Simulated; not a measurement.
Results of PBE (PAW) for cubic perovskite KTaO₃.

Numerical settings: plane-wave cutoff 520 eV, 8×8×8 k mesh, Fermi–Dirac smearing 0.01 eV, scalar-relativistic PAW data made under PBE.

Computed points:

| V (Å³/atom) | E − E_lowest (meV/atom) |
|---|---|
| 12.254 | 30.84 |
| 12.515 | 13.20 |
| 12.776 | 3.18 |
| 13.037 | 0.00 |
| 13.297 | 2.95 |
| 13.558 | 11.39 |
| 13.819 | 24.76 |

Task: Fit the third-order Birch–Murnaghan equation and give B0 and B′.

Result: V0 = 13.037 Å³/atom, B0 = 188 GPa, B′ = 4.5 (fit to the energies at full precision).

Measured, for comparison: bulk modulus 220 GPa (temperature not stated, no zero-point or thermal correction; as tabulated in Tinte et al. (1998), arXiv:cond-mat/9809379). Computed less measured: bulk modulus -15 %.

Note: the relaxation could not lower the start's symmetry, so the cell can be a saddle point above a distorted one.

Spin–orbit coupling is not included.
